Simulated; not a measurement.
# AlH4 (doublet): from Hartree-Fock to the top rungs at distance H2–H3 = 0.944 Å, 6-31G

Aim: climb from Hartree-Fock through coupled cluster and multireference methods for AlH4 (doublet) at one geometry and basis, and see what each rung misses.

Program: an electronic-structure code, Gaussian basis. Level of theory: 6-31G, core rule «outside noble gas», up to 5 orbitals frozen. These are calculated values, not measurements.

To be run: UHF; CCSD(T) on ROHF; CCSD(T) on UHF; BCCD(T) on ROHF; CISD; CCSDT(Q) on ROHF; CCSDT(Q) on UHF; CISDTQ; CCSDTQ on ROHF; CCSDTQ on UHF; CASSCF and MRCISD+Q, 3 electrons in 3 orbitals; CASSCF and NEVPT2, 3 electrons in 3 orbitals; CASSCF and MRCISD+Q, 7 electrons in 8 orbitals; CASSCF and NEVPT2, 7 electrons in 8 orbitals; Full CI.

27 further runs of the same task are left out: 8 for a known fault of the program, 4 for a mislabelled method, 10 that didn't finish, 5 set aside as unsound or not needed.

## Step 1: What is computed

The geometry derives from a PBE0/def2-TZVP stationary point (not a proven minimum). One bond is set to the value named and the two fragments are kept rigid.

5 atoms, charge 0, spin multiplicity 2.

Atoms are counted from 1 here; the program's logs count them from 0.

Bond lengths: Al1–H4 1.595 Å, Al1–H5 1.595 Å. Angles: H4–Al1–H5 120.0°.

Coordinates:

```tsv
atom	x (Å)	y (Å)	z (Å)
Al1	-0.0541	0.0002	-0.1325
H2	0.4545	0.0019	1.9860
H3	-0.4887	-0.0113	1.9498
H4	0.7391	1.3834	-0.1886
H5	0.7434	-1.3800	-0.1991
```

In the tables R marks a restricted open-shell determinant and U an unrestricted one; 'valence' is the active space of 7 electrons in 8 orbitals; 'pair' is the active space of 3 electrons in 3 orbitals; energies count from the table's Hartree-Fock row.

## Step 2: UHF

Input file in.yaml:

```yaml
crystal:
  periodic: [false, false, false]
  atoms:
    - {symbol: Al, position_ang: [-0.054100, 0.000227, -0.132547]}
    - {symbol: H, position_ang: [0.454489, 0.001882, 1.985993]}
    - {symbol: H, position_ang: [-0.488725, -0.011307, 1.949802]}
    - {symbol: H, position_ang: [0.739068, 1.383390, -0.188576]}
    - {symbol: H, position_ang: [0.743379, -1.380049, -0.199069]}
basis:
  gaussian: {orbitals: 6-31G}
magnetization: {spin_polarized: true, initial_magnetization: 1}
hamiltonian: {xc: hf}
output: {orbitals: {seedname: orbitals}}
```

The run is started by

```console
> dft run in.yaml --threads 1 --pin off --events-out ev --progress --plain --max-ram 2393MiB
```

Log:

```text
Functional definition: HF
  name "HF"
  cite "Fock, Z. Phys. 61, 126 (1930) doi:10.1007/BF01340294"
  parent pbe
  exchange = exact_x
  correlation = 0
266 factors; integrals over basis functions are off by at most 8.4e-4 eV
mean field evaluation 1: about -6641.3415 eV, gradient 6.2e0 eV
mean field evaluation 2: about -6641.3443 eV, gradient 6.2e0 eV
mean field evaluation 4: about -6641.9675 eV, gradient 6.3e-1 eV
mean field evaluation 8: about -6641.9821 eV, gradient 4.1e-3 eV
mean field -6641.98213098 eV, -244.0883412165 hartree, gradient 1.7e-5 eV, S^2 0.752764; 0 other end points of the search recorded, 0 dependent functions left out
reference -6641.98213098 eV, -244.0883412165 hartree; 9, 8 occupied and 12, 13 virtual orbitals, 266 factors
Total energy: -6641.98213098 eV, -244.0883412165 hartree
```

Run time: 0.12 s. Hardware: 1 thread of Arm Neoverse V1, shared host.

From the report: ⟨S²⟩ of the determinant 0.753 (pure doublet: 0.75).

## Step 3: CCSD(T) on ROHF

in.yaml: that of step 2 with these lines changed.

```diff
@@ -10,4 +10,3 @@
   gaussian: {orbitals: 6-31G}
-magnetization: {spin_polarized: true, initial_magnetization: 1}
-hamiltonian: {xc: hf}
-output: {orbitals: {seedname: orbitals}}
+magnetization: {spin_polarized: false, initial_magnetization: 1}
+correlation: {method: ccsd_t, electrons: outside_noble_gas}
```

Same command.

Log (excerpt; [...] marks lines left out):

```text
Functional definition: HF
  name "HF"
  cite "Fock, Z. Phys. 61, 126 (1930) doi:10.1007/BF01340294"
  parent pbe
[...]
266 factors; integrals over basis functions are off by at most 8.4e-4 eV
[...]
mean field -6641.96822714 eV, -244.0878302596 hartree, gradient 2.1e-6 eV, S^2 0.750000; 1 other end points of the search recorded, 0 dependent functions left out
determinant -6641.96822714 eV, -244.0878302596 hartree, with singles and doubles -6644.02629599 eV, -244.1634628950 hartree
determinant -6638.58036065 eV, -243.9633284624 hartree, with singles and doubles -6640.92592441 eV, -244.0495263406 hartree
5 core orbitals not correlated: weight in the atoms' cores, before any rotation towards them, 1.000 or more for the frozen orbitals, at most 0.000 for the correlated occupied ones
reference -6641.96822714 eV, -244.0878302596 hartree; 4, 3 occupied and 12, 13 virtual orbitals, 266 factors
second order -1.40364425 eV of doubles, -0.00774531 eV of singles
cycle   1  -2.05804895 eV  change    2.0e-5 eV  update   2.7e-4
[...]
cycle   6  -2.05805716 eV  change   -4.9e-6 eV  update   3.2e-6
perturbative correction -0.01975058 eV, -0.0007258203 hartree
Total energy: -6644.04603487 eV, -244.1641882855 hartree
```

It took 0.3 s on 1 thread of Arm Neoverse V1, shared host.

From the report: correlation -2.0778 eV; T1 0.014; largest double amplitude 0.07.

## Step 4: CCSD(T) on UHF

in.yaml: that of step 3 with these lines changed.

```diff
@@ -10,3 +10,3 @@
   gaussian: {orbitals: 6-31G}
-magnetization: {spin_polarized: false, initial_magnetization: 1}
+magnetization: {spin_polarized: true, initial_magnetization: 1}
 correlation: {method: ccsd_t, electrons: outside_noble_gas}
```

Same command.

Log (excerpt; [...] marks lines left out):

```text
Functional definition: HF
  name "HF"
  cite "Fock, Z. Phys. 61, 126 (1930) doi:10.1007/BF01340294"
  parent pbe
[...]
266 factors; integrals over basis functions are off by at most 8.4e-4 eV
[...]
mean field -6641.98213098 eV, -244.0883412165 hartree, gradient 1.9e-6 eV, S^2 0.752764; 1 other end points of the search recorded, 0 dependent functions left out
determinant -6641.98213098 eV, -244.0883412165 hartree, with singles and doubles -6644.02639292 eV, -244.1634664568 hartree
determinant -6638.67480452 eV, -243.9667992109 hartree, with singles and doubles -6640.92394477 eV, -244.0494535904 hartree
5 core orbitals not correlated: weight in the atoms' cores, before any rotation towards them, 1.000 or more for the frozen orbitals, at most 0.000 for the correlated occupied ones
reference -6641.98213098 eV, -244.0883412165 hartree; 4, 3 occupied and 12, 13 virtual orbitals, 266 factors
second order -1.40032845 eV of doubles, -0.00000000 eV of singles
cycle   1  -2.04424970 eV  change    1.2e-5 eV  update   2.3e-4
[...]
cycle   6  -2.04426123 eV  change   -4.4e-6 eV  update   2.5e-6
perturbative correction -0.01971666 eV, -0.0007245740 hartree
Total energy: -6644.04610887 eV, -244.1641910050 hartree
```

It took 0.3 s on 1 thread of Arm Neoverse V1, shared host.

From the report: ⟨S²⟩ of the determinant 0.753 (pure doublet: 0.75); correlation -2.0640 eV; T1 0.012; largest double amplitude 0.07.

## Step 5: BCCD(T) on ROHF

in.yaml: that of step 4 with these lines changed.

```diff
@@ -10,3 +10,3 @@
   gaussian: {orbitals: 6-31G}
-magnetization: {spin_polarized: true, initial_magnetization: 1}
-correlation: {method: ccsd_t, electrons: outside_noble_gas}
+magnetization: {spin_polarized: false, initial_magnetization: 1}
+correlation: {method: bccd_t, electrons: outside_noble_gas}
```

Same command.

Log (excerpt; [...] marks lines left out):

```text
Functional definition: HF
  name "HF"
  cite "Fock, Z. Phys. 61, 126 (1930) doi:10.1007/BF01340294"
  parent pbe
[...]
266 factors; integrals over basis functions are off by at most 8.4e-4 eV
[...]
mean field -6641.96822714 eV, -244.0878302596 hartree, gradient 2.1e-6 eV, S^2 0.750000; 1 other end points of the search recorded, 0 dependent functions left out
determinant -6641.96822714 eV, -244.0878302596 hartree, with singles and doubles -6644.02629599 eV, -244.1634628950 hartree
determinant -6638.58036065 eV, -243.9633284624 hartree, with singles and doubles -6640.92592441 eV, -244.0495263406 hartree
5 core orbitals not correlated: weight in the atoms' cores, before any rotation towards them, 1.000 or more for the frozen orbitals, at most 0.000 for the correlated occupied ones
reference -6641.96822714 eV, -244.0878302596 hartree; 4, 3 occupied and 12, 13 virtual orbitals, 266 factors
second order -1.40364425 eV of doubles, -0.00774531 eV of singles
cycle   1  -2.05842727 eV  change   -3.6e-4 eV  update   2.2e-3
[...]
cycle   8  -2.05748861 eV  change    3.3e-6 eV  update   3.0e-6
perturbative correction -0.02037580 eV, -0.0007487967 hartree
Total energy: -6644.04609154 eV, -244.1641903680 hartree
```

Wall time 0.33 s (1 thread of Arm Neoverse V1, shared host).

From the report: correlation -2.0779 eV; largest double amplitude 0.06.

## Step 6: CISD

in.yaml: that of step 5 with these lines changed.

```diff
@@ -11,2 +11,2 @@
 magnetization: {spin_polarized: false, initial_magnetization: 1}
-correlation: {method: bccd_t, electrons: outside_noble_gas}
+correlation: {active_space: {ras: {orbitals: [3, 1, 12], electrons: 7, max_holes: 2, max_particles: 2}, fixed_orbitals: true}}
```

The command is unchanged.

Log:

```text
Functional definition: HF
  name "HF"
  cite "Fock, Z. Phys. 61, 126 (1930) doi:10.1007/BF01340294"
  parent pbe
  exchange = exact_x
  correlation = 0
266 factors; integrals over basis functions are off by at most 8.4e-4 eV
mean field evaluation 1: about -6641.3534 eV, gradient 8.0e0 eV
mean field evaluation 2: about -6641.3559 eV, gradient 8.0e0 eV
mean field evaluation 4: about -6641.9664 eV, gradient 3.1e-1 eV
mean field evaluation 8: about -6641.9682 eV, gradient 2.1e-4 eV
mean field -6641.96822714 eV, -244.0878302596 hartree, gradient 2.1e-6 eV, S^2 0.750000; 0 other end points of the search recorded, 0 dependent functions left out
reference -6641.96822714 eV, -244.0878302596 hartree; 9, 8 occupied and 12, 13 virtual orbitals, 266 factors
state -6643.95507873 eV, -244.1608457089 hartree
Total energy: -6643.95507873 eV, -244.1608457089 hartree
```

Run time: 0.24 s. Hardware: 1 thread of Arm Neoverse V1, shared host.

From the report: 3,616 determinants.

## Step 7: CCSDT(Q) on ROHF

in.yaml: that of step 6 with these lines changed.

```diff
@@ -11,2 +11,2 @@
 magnetization: {spin_polarized: false, initial_magnetization: 1}
-correlation: {active_space: {ras: {orbitals: [3, 1, 12], electrons: 7, max_holes: 2, max_particles: 2}, fixed_orbitals: true}}
+correlation: {method: ccsdt_q, electrons: outside_noble_gas}
```

The command is unchanged.

Log:

```text
Functional definition: HF
  name "HF"
  cite "Fock, Z. Phys. 61, 126 (1930) doi:10.1007/BF01340294"
  parent pbe
  exchange = exact_x
  correlation = 0
465 factors; integrals over basis functions are off by at most 9.3e-8 eV
mean field evaluation 1: about -6641.3531 eV, gradient 8.0e0 eV
mean field evaluation 2: about -6641.3559 eV, gradient 8.0e0 eV
mean field evaluation 4: about -6641.9666 eV, gradient 3.1e-1 eV
mean field evaluation 8: about -6641.9683 eV, gradient 2.1e-4 eV
mean field evaluation 16: about -6638.5348 eV, gradient 1.8e0 eV
mean field evaluation 32: about -6638.6146 eV, gradient 8.5e-1 eV
mean field -6641.96833758 eV, -244.0878343181 hartree, gradient 1.8e-6 eV, S^2 0.750000; 1 other end points of the search recorded, 0 dependent functions left out
determinant -6641.96833758 eV, -244.0878343181 hartree, with singles and doubles -6644.02641899 eV, -244.1634674150 hartree
determinant -6638.58048053 eV, -243.9633328680 hartree, with singles and doubles -6640.92605220 eV, -244.0495310369 hartree
5 core orbitals not correlated: weight in the atoms' cores, before any rotation towards them, 1.000 or more for the frozen orbitals, at most 0.000 for the correlated occupied ones
reference -6641.96833758 eV, -244.0878343181 hartree; 4, 3 occupied and 12, 13 virtual orbitals, 465 factors
second order -1.40368022 eV of doubles, -0.00774529 eV of singles
cycle   1  -1.82156971 eV  change   -4.1e-1 eV  update   5.9e-2
cycle   2  -2.07472658 eV  change   -2.5e-1 eV  update   2.7e-2
cycle   3  -2.08525785 eV  change   -1.1e-2 eV  update   6.5e-3
cycle   4  -2.08791554 eV  change   -2.7e-3 eV  update   2.5e-3
cycle   5  -2.08762994 eV  change    2.9e-4 eV  update   1.0e-3
cycle   6  -2.08739771 eV  change    2.3e-4 eV  update   3.8e-4
cycle   7  -2.08758017 eV  change   -1.8e-4 eV  update   1.4e-4
cycle   8  -2.08760358 eV  change   -2.3e-5 eV  update   5.9e-5
cycle   9  -2.08756045 eV  change    4.3e-5 eV  update   2.4e-5
cycle  10  -2.08756862 eV  change   -8.2e-6 eV  update   9.4e-6
cycle  11  -2.08756827 eV  change    3.5e-7 eV  update   3.7e-6
cycle  12  -2.08756998 eV  change   -1.7e-6 eV  update   1.7e-6
cycle  13  -2.08756851 eV  change    1.5e-6 eV  update   7.5e-7
cycle  14  -2.08756826 eV  change    2.5e-7 eV  update   2.6e-7
perturbative correction -0.00037146 eV, -0.0000136509 hartree
Total energy: -6644.05627730 eV, -244.1645646876 hartree
```

Run time: 0.9 s. Hardware: 1 thread of Arm Neoverse V1, shared host.

From the report: correlation -2.0879 eV; T1 0.015; largest double amplitude 0.07.

## Step 8: CCSDT(Q) on UHF

in.yaml: that of step 7 with these lines changed.

```diff
@@ -10,3 +10,3 @@
   gaussian: {orbitals: 6-31G}
-magnetization: {spin_polarized: false, initial_magnetization: 1}
+magnetization: {spin_polarized: true, initial_magnetization: 1}
 correlation: {method: ccsdt_q, electrons: outside_noble_gas}
```

Same command.

Log (excerpt; [...] marks lines left out):

```text
Functional definition: HF
  name "HF"
  cite "Fock, Z. Phys. 61, 126 (1930) doi:10.1007/BF01340294"
  parent pbe
[...]
465 factors; integrals over basis functions are off by at most 9.3e-8 eV
[...]
mean field -6641.98224142 eV, -244.0883452750 hartree, gradient 2.1e-6 eV, S^2 0.752765; 1 other end points of the search recorded, 0 dependent functions left out
determinant -6641.98224142 eV, -244.0883452750 hartree, with singles and doubles -6644.02651589 eV, -244.1634709759 hartree
determinant -6638.67492835 eV, -243.9668037614 hartree, with singles and doubles -6640.92407033 eV, -244.0494582047 hartree
5 core orbitals not correlated: weight in the atoms' cores, before any rotation towards them, 1.000 or more for the frozen orbitals, at most 0.000 for the correlated occupied ones
reference -6641.98224142 eV, -244.0883452750 hartree; 4, 3 occupied and 12, 13 virtual orbitals, 465 factors
second order -1.40036428 eV of doubles, -0.00000000 eV of singles
cycle   1  -1.80725482 eV  change   -4.1e-1 eV  update   5.9e-2
[...]
cycle  13  -2.07377658 eV  change    7.3e-7 eV  update   3.9e-7
perturbative correction -0.00037431 eV, -0.0000137555 hartree
Total energy: -6644.05639231 eV, -244.1645689143 hartree
```

Wall time 0.84 s (1 thread of Arm Neoverse V1, shared host).

From the report: ⟨S²⟩ of the determinant 0.753 (pure doublet: 0.75); correlation -2.0742 eV; T1 0.013; largest double amplitude 0.07.

## Step 9: CISDTQ

in.yaml: that of step 8 with these lines changed.

```diff
@@ -10,3 +10,3 @@
   gaussian: {orbitals: 6-31G}
-magnetization: {spin_polarized: true, initial_magnetization: 1}
-correlation: {method: ccsdt_q, electrons: outside_noble_gas}
+magnetization: {spin_polarized: false, initial_magnetization: 1}
+correlation: {active_space: {ras: {orbitals: [3, 1, 12], electrons: 7, max_holes: 4, max_particles: 4}, fixed_orbitals: true}}
```

Launched as before.

Log:

```text
Functional definition: HF
  name "HF"
  cite "Fock, Z. Phys. 61, 126 (1930) doi:10.1007/BF01340294"
  parent pbe
  exchange = exact_x
  correlation = 0
266 factors; integrals over basis functions are off by at most 8.4e-4 eV
mean field evaluation 1: about -6641.3534 eV, gradient 8.0e0 eV
mean field evaluation 2: about -6641.3559 eV, gradient 8.0e0 eV
mean field evaluation 4: about -6641.9664 eV, gradient 3.1e-1 eV
mean field evaluation 8: about -6641.9682 eV, gradient 2.1e-4 eV
mean field -6641.96822714 eV, -244.0878302596 hartree, gradient 2.1e-6 eV, S^2 0.750000; 0 other end points of the search recorded, 0 dependent functions left out
reference -6641.96822714 eV, -244.0878302596 hartree; 9, 8 occupied and 12, 13 virtual orbitals, 266 factors
state -6644.05448517 eV, -244.1644988282 hartree
Total energy: -6644.05448517 eV, -244.1644988282 hartree
```

Run time: 1.2 s. Hardware: 1 thread of Arm Neoverse V1, shared host.

From the report: 209,952 determinants.

## Step 10: CCSDTQ on ROHF

in.yaml: that of step 9 with these lines changed.

```diff
@@ -11,2 +11,2 @@
 magnetization: {spin_polarized: false, initial_magnetization: 1}
-correlation: {active_space: {ras: {orbitals: [3, 1, 12], electrons: 7, max_holes: 4, max_particles: 4}, fixed_orbitals: true}}
+correlation: {method: ccsdtq, electrons: outside_noble_gas}
```

The command is unchanged.

Log (excerpt; [...] marks lines left out):

```text
Functional definition: HF
  name "HF"
  cite "Fock, Z. Phys. 61, 126 (1930) doi:10.1007/BF01340294"
  parent pbe
[...]
465 factors; integrals over basis functions are off by at most 9.3e-8 eV
[...]
mean field -6641.96833758 eV, -244.0878343181 hartree, gradient 1.8e-6 eV, S^2 0.750000; 1 other end points of the search recorded, 0 dependent functions left out
determinant -6641.96833758 eV, -244.0878343181 hartree, with singles and doubles -6644.02641899 eV, -244.1634674150 hartree
determinant -6638.58048053 eV, -243.9633328680 hartree, with singles and doubles -6640.92605220 eV, -244.0495310369 hartree
5 core orbitals not correlated: weight in the atoms' cores, before any rotation towards them, 1.000 or more for the frozen orbitals, at most 0.000 for the correlated occupied ones
reference -6641.96833758 eV, -244.0878343181 hartree; 4, 3 occupied and 12, 13 virtual orbitals, 465 factors
second order -1.40368022 eV of doubles, -0.00774529 eV of singles
cycle   1  -1.82156971 eV  change   -4.1e-1 eV  update   5.9e-2
[...]
cycle  14  -2.08809360 eV  change    5.1e-7 eV  update   4.1e-7
Total energy: -6644.05643117 eV, -244.1645703423 hartree
```

It took 8.5 s on 1 thread of Arm Neoverse V1, shared host.

From the report: correlation -2.0881 eV; T1 0.015; largest double amplitude 0.07.

## Step 11: CCSDTQ on UHF

in.yaml: that of step 10 with these lines changed.

```diff
@@ -10,3 +10,3 @@
   gaussian: {orbitals: 6-31G}
-magnetization: {spin_polarized: false, initial_magnetization: 1}
+magnetization: {spin_polarized: true, initial_magnetization: 1}
 correlation: {method: ccsdtq, electrons: outside_noble_gas}
```

Same command.

Log (excerpt; [...] marks lines left out):

```text
Functional definition: HF
  name "HF"
  cite "Fock, Z. Phys. 61, 126 (1930) doi:10.1007/BF01340294"
  parent pbe
[...]
465 factors; integrals over basis functions are off by at most 9.3e-8 eV
[...]
mean field -6641.98224142 eV, -244.0883452750 hartree, gradient 2.1e-6 eV, S^2 0.752765; 1 other end points of the search recorded, 0 dependent functions left out
determinant -6641.98224142 eV, -244.0883452750 hartree, with singles and doubles -6644.02651589 eV, -244.1634709759 hartree
determinant -6638.67492835 eV, -243.9668037614 hartree, with singles and doubles -6640.92407033 eV, -244.0494582047 hartree
5 core orbitals not correlated: weight in the atoms' cores, before any rotation towards them, 1.000 or more for the frozen orbitals, at most 0.000 for the correlated occupied ones
reference -6641.98224142 eV, -244.0883452750 hartree; 4, 3 occupied and 12, 13 virtual orbitals, 465 factors
second order -1.40036428 eV of doubles, -0.00000000 eV of singles
cycle   1  -1.80725482 eV  change   -4.1e-1 eV  update   5.9e-2
[...]
cycle  14  -2.07430219 eV  change    3.5e-7 eV  update   2.3e-7
Total energy: -6644.05654361 eV, -244.1645744743 hartree
```

Wall time 8.5 s (1 thread of Arm Neoverse V1, shared host).

From the report: ⟨S²⟩ of the determinant 0.753 (pure doublet: 0.75); correlation -2.0743 eV; T1 0.013; largest double amplitude 0.07.

## Step 12: CASSCF and MRCISD+Q, 3 electrons in 3 orbitals

in.yaml: that of step 11 with these lines changed.

```diff
@@ -10,3 +10,3 @@
   gaussian: {orbitals: 6-31G}
-magnetization: {spin_polarized: true, initial_magnetization: 1}
-correlation: {method: ccsdtq, electrons: outside_noble_gas}
+magnetization: {spin_polarized: false, initial_magnetization: 1}
+correlation: {method: fic_mrcisd_q, electrons: outside_noble_gas, active_space: {window: {electrons: 3, orbitals: 3}}}
```

The command is unchanged.

Log (excerpt; [...] marks lines left out):

```text
Functional definition: HF
  name "HF"
  cite "Fock, Z. Phys. 61, 126 (1930) doi:10.1007/BF01340294"
  parent pbe
[...]
266 factors; integrals over basis functions are off by at most 8.4e-4 eV
[...]
mean field -6641.96822714 eV, -244.0878302596 hartree, gradient 2.1e-6 eV, S^2 0.750000; 0 other end points of the search recorded, 0 dependent functions left out
reference -6641.96822714 eV, -244.0878302596 hartree; 9, 8 occupied and 12, 13 virtual orbitals, 266 factors
state -6642.64042765 eV, -244.1125331727 hartree
contracted CI cycle   1: correlation 0.00000000 eV, 0.0000000000 hartree, residual 7.40e0 eV
contracted CI cycle   2: correlation -1.28882105 eV, -0.0473632999 hartree, residual 1.37e0 eV
contracted CI cycle   3: correlation -1.34511436 eV, -0.0494320411 hartree, residual 4.22e-1 eV
contracted CI cycle   4: correlation -1.34978184 eV, -0.0496035678 hartree, residual 1.18e-1 eV
[...]
contracted CI cycle   5: correlation -1.61560181 eV, -0.0593722716 hartree, residual 5.65e-2 eV
contracted CI cycle   6: correlation -1.61568853 eV, -0.0593754583 hartree, residual 2.41e-2 eV
contracted CI cycle   7: correlation -1.61570419 eV, -0.0593760338 hartree, residual 8.93e-3 eV
contracted CI cycle   8: correlation -1.61570614 eV, -0.0593761053 hartree, residual 2.90e-3 eV
contracted CI cycle   9: correlation -1.61570633 eV, -0.0593761125 hartree, residual 1.09e-3 eV
state -6642.37626881 eV, -244.1028255143 hartree; corrected -6644.07373924 eV, -244.1652064020 hartree
state -6642.37626881 eV, -244.1028255143 hartree; corrected -6644.07373924 eV, -244.1652064020 hartree
the orbitals are reached from a further start. From the first start the search ends at -6642.64042742 eV, -244.1125331642 hartree
WARN: the results are in doubt because another end's mean lies 0.264 eV lower, and its corrected mean 0.024 eV higher
Total energy: -6644.07373924 eV, -244.1652064020 hartree
In doubt: another end's mean lies 0.264 eV lower, and its corrected mean 0.024 eV higher
```

It took 0.39 s on 1 thread of Arm Neoverse V1, shared host.

From the report: 9 determinants; active occupations 1.98, 1.00, 0.02. The program marks this result as in doubt; its last lines say why.

[end of part 1 of 2]
